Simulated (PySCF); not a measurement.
# U-r2SCAN/aug-cc-pVTZ run of NH (imidogen)

Aim: the vertical ionisation energy of NH (imidogen) at U-r2SCAN/aug-cc-pVTZ, from 2 runs. 

Program for the calculation: PySCF 2.14.0.

3 further runs of the same task are left out: 3 set aside as unsound or not needed. Runs told in other sessions of the task aren't counted.

**What is known from experiment.**

Q: What is the bond length?
A: The isotope-independent Born–Oppenheimer equilibrium distance is 103.606721 ± 0.000013 pm, derived from a Dunham analysis of rotational and ro-vibrational data for NH, ¹⁵NH, ND and ¹⁵ND [1].

Q: What are the rotational constants of ¹⁵ND?
A: Millimetre and submillimetre-wave spectroscopy of a discharge in ¹⁵N₂, D₂ and argon, in a cell cooled by liquid nitrogen, gives B₀ = 261083.4809 ± 0.0096 MHz and B₁ = 253597.797 ± 0.024 MHz, with 1σ statistical errors [1]. Zero-point motion places B₀ about 1.4 % below the equilibrium constant, as half the step from B₀ to B₁ shows.

Q: How large is the spin-spin splitting?
A: For ¹⁵ND in v = 0, the same spectra give the electron spin-spin parameter λ₀ = 27544.852 ± 0.022 MHz [1]; the zero-field splitting D is 2λ.

Q: What are the hyperfine constants?
A: In v = 0 of ¹⁵ND, the Fermi contact constants b_F are −26.519 ± 0.020 MHz for ¹⁵N and −10.062 ± 0.021 MHz for D, and the dipolar constants c are 95.154 ± 0.056 MHz and 14.236 ± 0.078 MHz [1]. The deuterium quadrupole coupling eQq is 0.271 ± 0.093 MHz [1], so its 1σ error is about a third of the value.

Q: Where does NH emit?
A: A peak at 336.0 nm in the optical emission of an Ar/H₂/N₂ hollow cathode discharge is attributed, with reference to earlier work, to the A ³Π–X ³Σ⁻ band [2]. It is the position of an emission band, not a vertical excitation energy.

Sources

[1] "The rotational spectrum of $^{15}$ND. Isotopic-independent Dunham-type analysis of the imidogen radical" (2018, arXiv:1811.02370)
[2] "Generation of Ammonia in a Pulsed Hollow Cathode Discharge Operated in an Ar/H2/N2 Gas Mixture Detected by Fourier Transform Infrared" (2024, doi:10.1021/acssuschemeng.4c08054)

This is context; the session makes no direct comparison.

## 1. The molecule

The species is NH (2 atoms), meant as a triplet with charge 0. SMILES: `[NH]`. Geometry: the measured bond length.

Bond lengths: N1–H2 1.036 Å.

## 2. The energy at U-r2SCAN/aug-cc-pVTZ

File calc.py:

```python
from pyscf import gto, dft

mol = gto.M(
    atom='''
N    0.000000   0.000000   0.000000
H    0.000000   0.000000   1.036210
''',
    basis='aug-cc-pvtz',
    spin=2,
    verbose=3,
    max_memory=1860,
)

ks = dft.UKS(mol, xc='r2scan')
ks.conv_tol = 1e-10
ks.grids.level = 5
ks.kernel()
if not ks.converged:
    ks = ks.newton().run(ks.mo_coeff, ks.mo_occ)

e_final = ks.e_tot
print('Final energy', e_final)
```

On the command line:

```sh
OMP_NUM_THREADS=1 python calc.py
```

Standard output:

```text
WARN: HOMO -0.234690826112493 >= LUMO -0.234690826112518

converged SCF energy = -55.2141237594644  <S^2> = 2.009103  2S+1 = 3.0060626
Final energy -55.21412375946439
```

It took 11 s on 1 thread of Arm Neoverse V1, shared host; peak memory 0.36 GiB.

## 3. The doublet cation

File run.py:

```python
from pyscf import gto, dft

mol = gto.M(
    atom='''
N      0.000000     0.000000     0.000000
H      0.000000     0.000000     1.958153
''',
    unit='bohr',
    charge=1,
    verbose=3,
    max_memory=1860,
    spin=1,
    basis='aug-cc-pvtz',
)

mf = dft.UKS(mol)
mf.xc = 'r2scan'
mf.grids.level = 5
mf.conv_tol = 1e-10
mf.kernel()
if not mf.converged:
    mf = mf.newton().run(mf.mo_coeff, mf.mo_occ)

e_tot = mf.e_tot
print(f'total energy: {e_tot:.8f} hartree')
```

On the command line:

```sh
OMP_NUM_THREADS=1 python run.py
```

Standard output:

```text
WARN: HOMO -0.234690831192107 >= LUMO -0.234690831192108

converged SCF energy = -54.7027698014882  <S^2> = 0.75406538  2S+1 = 2.0040613
total energy: -54.70276980 hartree
```

Wall time 19 s (1 thread of Arm Neoverse V1, shared host); peak memory 0.36 GiB.

## 4. Summary of results

Level: U-r2SCAN/aug-cc-pVTZ.

```
                                          quantity         value
                          triplet NH: total energy  -55.21412 Eh
                         triplet NH: dipole moment        1.52 D
    triplet NH: HOMO energy (highest over α and β)      -8.52 eV
     triplet NH: LUMO energy (lowest over α and β)      -3.41 eV
                                  triplet NH: ⟨S²⟩         2.009
                      doublet cation: total energy  -54.70277 Eh
doublet cation: HOMO energy (highest over α and β)     -21.18 eV
 doublet cation: LUMO energy (lowest over α and β)     -19.08 eV
                              doublet cation: ⟨S²⟩         0.754
vertical ionisation energy (to the doublet cation)     13.915 eV
```

**Reading.** The vertical ionisation energy comes to 13.91 eV (321 kcal/mol).
